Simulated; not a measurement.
# C4H8O: a spread of methods and bases

Aim: run C4H8O under a spread of inputs, and see what each costs and gives.

The runs use an electronic-structure code, Gaussian basis; the settings change from run to run.

## 1. The geometry

An earlier PBE0-D4 in a triple-zeta def2 set relaxation fixed the geometry.

SMILES `OC1CCC1`, 13 atoms, charge 0, spin multiplicity 1.

Atoms are counted from 1 here; the program's logs count them from 0.

Bond lengths: O1–C2 1.402 Å, O1–H6 0.960 Å, C2–C3 1.528 Å, C2–C5 1.540 Å, C2–H7 1.099 Å, C3–C4 1.542 Å, C3–H8 1.092 Å, C3–H9 1.091 Å, C4–C5 1.541 Å, C4–H10 1.092 Å, C4–H11 1.090 Å, C5–H12 1.092 Å, C5–H13 1.092 Å. Angles: C2–O1–H6 108.9°, O1–C2–C3 114.7°, O1–C2–C5 119.7°, O1–C2–H7 111.0°, C3–C2–C5 88.7°, C3–C2–H7 110.5°, C5–C2–H7 110.4°, C2–C3–C4 88.0°, C2–C3–H8 109.2°, C2–C3–H9 118.4°, C4–C3–H8 111.1°, C4–C3–H9 119.2°, H8–C3–H9 109.3°, C3–C4–C5 88.2°, C3–C4–H10 111.8°, C3–C4–H11 117.6°, C5–C4–H10 111.8°, C5–C4–H11 117.6° and more.

## 2. B97M-V/def2-mTZVPP

This run has a grid of angular degree 23, the search for lower states set to full.

in.yaml

```yaml
crystal:
  periodic: [false, false, false]
  atoms:
    - {symbol: O, position_ang: [-1.471179, 0.219920, 1.431883]}
    - {symbol: C, position_ang: [-0.232544, 0.248680, 0.775440]}
    - {symbol: C, position_ang: [0.222587, -1.095802, 0.210037]}
    - {symbol: C, position_ang: [0.806758, -0.329678, -0.993464]}
    - {symbol: C, position_ang: [-0.135626, 0.838921, -0.644039]}
    - {symbol: H, position_ang: [-1.652718, 1.091941, 1.791096]}
    - {symbol: H, position_ang: [0.545464, 0.677021, 1.422103]}
    - {symbol: H, position_ang: [-0.653947, -1.678485, -0.082198]}
    - {symbol: H, position_ang: [0.882261, -1.716878, 0.816945]}
    - {symbol: H, position_ang: [1.854585, -0.066539, -0.836593]}
    - {symbol: H, position_ang: [0.705719, -0.783422, -1.979032]}
    - {symbol: H, position_ang: [0.227033, 1.861609, -0.762895]}
    - {symbol: H, position_ang: [-1.098402, 0.732715, -1.149284]}
basis:
  gaussian: {orbitals: def2-mTZVPP, final_grid: {core_spheres: 8, valence_spheres: 7, degree: 23}}
hamiltonian: {xc: {name: B97M-V}}
scf: {lower_state_search: full}
output: {forces: true}
```

The run is started by

```bash
$ dft run in.yaml --threads 4 --pin off --events-out ev --progress --plain --max-ram 10444MiB
```

The program printed, shortened:

```text
Functional definition: B97M-V
  name "B97M-V"
  cite "Mardirossian & Head-Gordon, J. Chem. Phys. 142, 074111 (2015) doi:10.1063/1.4907719"
  cite "Becke, J. Chem. Phys. 107, 8554 (1997) doi:10.1063/1.475007"
  cite "Vydrov & Van Voorhis, J. Chem. Phys. 133, 244103 (2010) doi:10.1063/1.3521275"
  # Of w^i u^j: cxij and so on, Table III.
[...]
  gx(w, u) = cx00 + cx01*u + cx02*u^2 + (cx10 + cx11*u)*w
  gss(w, u) = css00 + css02*u^2 + css10*w + (css32*w^3 + css42*w^4)*u^2
  gos(w, u) = cos00 + cos01*u + cos03*u^3 + cos10*w + cos32*w^3*u^2
[...]
      + integral(e_c_pw_mod_opposite_spin*gos(b97_w_opposite, b97_u_opposite)) + vv10(b, c)
1351 factors; their error is unknown
[...]
mean field -6326.34163114 eV, -232.4887667960 hartree, gradient 6.6e-5 eV, S^2 0.000000; 0 other end points of the search recorded, 0 dependent functions left out
[...]
reference -6326.34168000 eV, -232.4887685917 hartree; 20, 20 occupied and 120, 120 virtual orbitals, 1351 factors
Total energy: -6326.34168000 eV, -232.4887685917 hartree
Atom 0 at    -1.471179     0.219920     1.431883 Å, force    -0.214252    -0.025424     0.104806 eV/Å
Atom 1 at    -0.232544     0.248680     0.775440 Å, force     0.372000     0.087531    -0.096164 eV/Å
Atom 2 at     0.222587    -1.095802     0.210037 Å, force    -0.084882    -0.055501     0.023711 eV/Å
Atom 3 at     0.806758    -0.329678    -0.993464 Å, force     0.082570     0.017848    -0.021097 eV/Å
Atom 4 at    -0.135626     0.838921    -0.644039 Å, force    -0.066390     0.021802    -0.044194 eV/Å
Atom 5 at    -1.652718     1.091941     1.791096 Å, force     0.034703    -0.036645    -0.031703 eV/Å
Atom 6 at     0.545464     0.677021     1.422103 Å, force    -0.076774    -0.053781    -0.072836 eV/Å
Atom 7 at    -0.653947    -1.678485    -0.082198 Å, force     0.107529     0.060896     0.024772 eV/Å
Atom 8 at     0.882261    -1.716878     0.816945 Å, force    -0.095071     0.080374    -0.064961 eV/Å
Atom 9 at     1.854585    -0.066539    -0.836593 Å, force    -0.135318    -0.041040    -0.028083 eV/Å
Atom 10 at     0.705719    -0.783422    -1.979032 Å, force     0.015343     0.052654     0.126584 eV/Å
Atom 11 at     0.227033     1.861609    -0.762895 Å, force    -0.058547    -0.120352     0.022492 eV/Å
Atom 12 at    -1.098402     0.732715    -1.149284 Å, force     0.119090     0.011637     0.056673 eV/Å
Dipole moment:     0.157941     0.248840    -0.018928 e Å
```

Wall time 2.5 s (4 threads of Arm Neoverse V2, shared host).

Largest force 0.394 eV/Å, dipole 1.42 D.

## 3. B2GP-PLYP/x2c-TZVPPall

This run has charge -1, multiplicity 2, a grid of angular degree 47.

Edit in.yaml of step 2 so:

```diff
@@ -17,5 +17,5 @@
 basis:
-  gaussian: {orbitals: def2-mTZVPP, final_grid: {core_spheres: 8, valence_spheres: 7, degree: 23}}
-hamiltonian: {xc: {name: B97M-V}}
-scf: {lower_state_search: full}
-output: {forces: true}
+  gaussian: {orbitals: x2c-TZVPPall, final_grid: {core_spheres: 20, valence_spheres: 16, degree: 47}}
+total_charge: -1
+magnetization: {spin_polarized: true, initial_magnetization: 1}
+hamiltonian: {xc: {name: B2GP-PLYP}}
```

Same command.

The program printed, shortened:

```text
Functional definition: B2GP-PLYP
  name "B2GP-PLYP"
  cite "Karton, Tarnopolsky, Lamère, Schatz & Martin, J. Phys. Chem. A 112, 12868 (2008) doi:10.1021/jp801805p"
  cite "Becke, Phys. Rev. A 38, 3098 (1988) doi:10.1103/PhysRevA.38.3098"
  cite "Lee, Yang & Parr, Phys. Rev. B 37, 785 (1988) doi:10.1103/PhysRevB.37.785"
[...]
1580 factors; integrals over basis functions are off by at most 1.0e-3 eV
[...]
a density is far from that of the atoms, so the factors are made again for it
1619 factors; integrals over basis functions are off by at most 1.0e-3 eV
[...]
mean field -6310.38290922 eV, -231.9022945828 hartree, gradient 5.6e-6 eV, S^2 0.750894; 7 other end points of the search recorded, 0 dependent functions left out
5 core orbitals not correlated: weight in the atoms' cores, before any rotation towards them, 1.000 or more for the frozen orbitals, at most 0.000 for the correlated occupied ones
reference -6310.38304594 eV, -231.9022996071 hartree; 16, 15 occupied and 246, 247 virtual orbitals, 1619 factors
second order -29.61940130 eV of doubles, -0.00000000 eV of singles
Total energy: -6321.04603041 eV, -232.2941570587 hartree
Relativity: scalar
```

Wall time 49 s (4 threads of Arm Neoverse V2, shared host); peak memory 1 GiB.

⟨S²⟩ 0.751.

## 4. r2SCAN50/6-31++G**

Options: finite nuclei, D3(BJ) dispersion, high accuracy.

Edit in.yaml of step 3 so:

```diff
@@ -17,5 +17,5 @@
 basis:
-  gaussian: {orbitals: x2c-TZVPPall, final_grid: {core_spheres: 20, valence_spheres: 16, degree: 47}}
-total_charge: -1
-magnetization: {spin_polarized: true, initial_magnetization: 1}
-hamiltonian: {xc: {name: B2GP-PLYP}}
+  gaussian: {orbitals: "6-31++G**", nuclear_model: gaussian}
+hamiltonian: {xc: {name: r2SCAN50}, dispersion: d3bj}
+accuracy: high
+output: {forces: true}
```

Launched as before.

The program printed, shortened:

```text
Warning: the engine holds no damping parameters fitted to this dispersion correction and functional, so the run takes those fitted to r2scan50 beside the three-body term, which d3bj leaves out (hamiltonian.dispersion, under Limitations)
Functional definition: r2SCAN50
  name "r2SCAN50"
  cite "Bursch, Neugebauer, Ehlert & Grimme, J. Chem. Phys. 156, 134105 (2022) doi:10.1063/5.0086040"
  cite "Furness, Kaplan, Ning, Perdew & Sun, J. Phys. Chem. Lett. 11, 8208 (2020) doi:10.1021/acs.jpclett.0c02405"
  cite "Furness, Kaplan, Ning, Perdew & Sun, J. Phys. Chem. Lett. 11, 9248 (2020) doi:10.1021/acs.jpclett.0c03077"
  parent r2scan
[...]
3191 factors; integrals over basis functions are off by at most 3.5e-9 eV
[...]
mean field -6320.38215632 eV, -232.2697601359 hartree, gradient 3.1e-8 eV, S^2 0.000000; 0 other end points of the search recorded, 0 dependent functions left out
[...]
reference -6320.38215791 eV, -232.2697601944 hartree; 20, 20 occupied and 123, 123 virtual orbitals, 3191 factors
[...]
Atom 2 at     0.222587    -1.095802     0.210037 Å, force    -0.086248     0.059083    -0.020108 eV/Å
Atom 3 at     0.806758    -0.329678    -0.993464 Å, force     0.007646     0.023821     0.064420 eV/Å
Atom 4 at    -0.135626     0.838921    -0.644039 Å, force    -0.084268    -0.083641     0.063216 eV/Å
Atom 5 at    -1.652718     1.091941     1.791096 Å, force     0.063421    -0.516867    -0.198427 eV/Å
Atom 6 at     0.545464     0.677021     1.422103 Å, force    -0.206149    -0.106674    -0.134721 eV/Å
Atom 7 at    -0.653947    -1.678485    -0.082198 Å, force     0.171598     0.138751     0.059715 eV/Å
Atom 8 at     0.882261    -1.716878     0.816945 Å, force    -0.126306     0.137620    -0.121088 eV/Å
Atom 9 at     1.854585    -0.066539    -0.836593 Å, force    -0.212725    -0.045456    -0.019669 eV/Å
Atom 10 at     0.705719    -0.783422    -1.979032 Å, force     0.010318     0.093593     0.199518 eV/Å
Atom 11 at     0.227033     1.861609    -0.762895 Å, force    -0.063471    -0.206551     0.028521 eV/Å
Atom 12 at    -1.098402     0.732715    -1.149284 Å, force     0.196178     0.007874     0.105681 eV/Å
Dipole moment:     0.202270     0.289423    -0.034850 e Å
```

Run time: 9 s. Hardware: 4 threads of Arm Neoverse V2, shared host; peak memory 0.77 GiB.

Largest force 0.641 eV/Å, dipole 1.70 D.

## 5. B97M-V/def2-TZVPP

Edit in.yaml of step 4 so:

```diff
@@ -17,5 +17,4 @@
 basis:
-  gaussian: {orbitals: "6-31++G**", nuclear_model: gaussian}
-hamiltonian: {xc: {name: r2SCAN50}, dispersion: d3bj}
-accuracy: high
+  gaussian: {orbitals: def2-TZVPP}
+hamiltonian: {xc: {name: B97M-V}}
 output: {forces: true}
```

The command is unchanged.

The program printed, shortened:

```text
Functional definition: B97M-V
  name "B97M-V"
  cite "Mardirossian & Head-Gordon, J. Chem. Phys. 142, 074111 (2015) doi:10.1063/1.4907719"
  cite "Becke, J. Chem. Phys. 107, 8554 (1997) doi:10.1063/1.475007"
  cite "Vydrov & Van Voorhis, J. Chem. Phys. 133, 244103 (2010) doi:10.1063/1.3521275"
  # Of w^i u^j: cxij and so on, Table III.
[...]
  gx(w, u) = cx00 + cx01*u + cx02*u^2 + (cx10 + cx11*u)*w
  gss(w, u) = css00 + css02*u^2 + css10*w + (css32*w^3 + css42*w^4)*u^2
  gos(w, u) = cos00 + cos01*u + cos03*u^3 + cos10*w + cos32*w^3*u^2
[...]
      + integral(e_c_pw_mod_opposite_spin*gos(b97_w_opposite, b97_u_opposite)) + vv10(b, c)
1343 factors; their error is unknown
[...]
mean field -6326.78525809 eV, -232.5050697859 hartree, gradient 3.8e-5 eV, S^2 0.000000; 0 other end points of the search recorded, 0 dependent functions left out
[...]
Atom 3 at     0.806758    -0.329678    -0.993464 Å, force     0.074205     0.000863    -0.034414 eV/Å
Atom 4 at    -0.135626     0.838921    -0.644039 Å, force    -0.060136     0.018867    -0.027064 eV/Å
Atom 5 at    -1.652718     1.091941     1.791096 Å, force     0.061843    -0.162532    -0.079775 eV/Å
Atom 6 at     0.545464     0.677021     1.422103 Å, force    -0.112283    -0.063409    -0.108441 eV/Å
Atom 7 at    -0.653947    -1.678485    -0.082198 Å, force     0.148625     0.102619     0.052551 eV/Å
Atom 8 at     0.882261    -1.716878     0.816945 Å, force    -0.127159     0.098696    -0.111418 eV/Å
Atom 9 at     1.854585    -0.066539    -0.836593 Å, force    -0.191601    -0.047715    -0.026845 eV/Å
Atom 10 at     0.705719    -0.783422    -1.979032 Å, force     0.034212     0.084390     0.180539 eV/Å
Atom 11 at     0.227033     1.861609    -0.762895 Å, force    -0.073912    -0.173622     0.010839 eV/Å
Atom 12 at    -1.098402     0.732715    -1.149284 Å, force     0.164567     0.016633     0.096802 eV/Å
Dipole moment:     0.147241     0.250522    -0.009485 e Å
```

Run time: 8.5 s. Hardware: 4 threads of Arm Neoverse V2, shared host.

Largest force 0.287 eV/Å, dipole 1.40 D.

## 6. r2SCAN0/aug-cc-pVTZ

Options: the search for lower states set to full.

Edit in.yaml of step 5 so:

```diff
@@ -17,4 +17,4 @@
 basis:
-  gaussian: {orbitals: def2-TZVPP}
-hamiltonian: {xc: {name: B97M-V}}
-output: {forces: true}
+  gaussian: {orbitals: aug-cc-pVTZ}
+hamiltonian: {xc: {name: r2SCAN0}}
+scf: {lower_state_search: full}
```

The command is unchanged.

The program printed, shortened:

```text
Functional definition: r2SCAN0
  name "r2SCAN0"
  cite "Bursch, Neugebauer, Ehlert & Grimme, J. Chem. Phys. 156, 134105 (2022) doi:10.1063/5.0086040"
  cite "Furness, Kaplan, Ning, Perdew & Sun, J. Phys. Chem. Lett. 11, 8208 (2020) doi:10.1021/acs.jpclett.0c02405"
  cite "Furness, Kaplan, Ning, Perdew & Sun, J. Phys. Chem. Lett. 11, 9248 (2020) doi:10.1021/acs.jpclett.0c03077"
  parent r2scan
[...]
1519 factors; their error is unknown
[...]
mean field -6322.82975322 eV, -232.3597076627 hartree, gradient 2.1e-5 eV, S^2 0.000000; 0 other end points of the search recorded, 0 dependent functions left out
reference -6322.82976945 eV, -232.3597082594 hartree; 20, 20 occupied and 394, 394 virtual orbitals, 1519 factors
Total energy: -6322.82976945 eV, -232.3597082594 hartree
```

Wall time 9 s (4 threads of Arm Neoverse V2, shared host); peak memory 1.1 GiB.

(Part 1 of 2 ends here.)
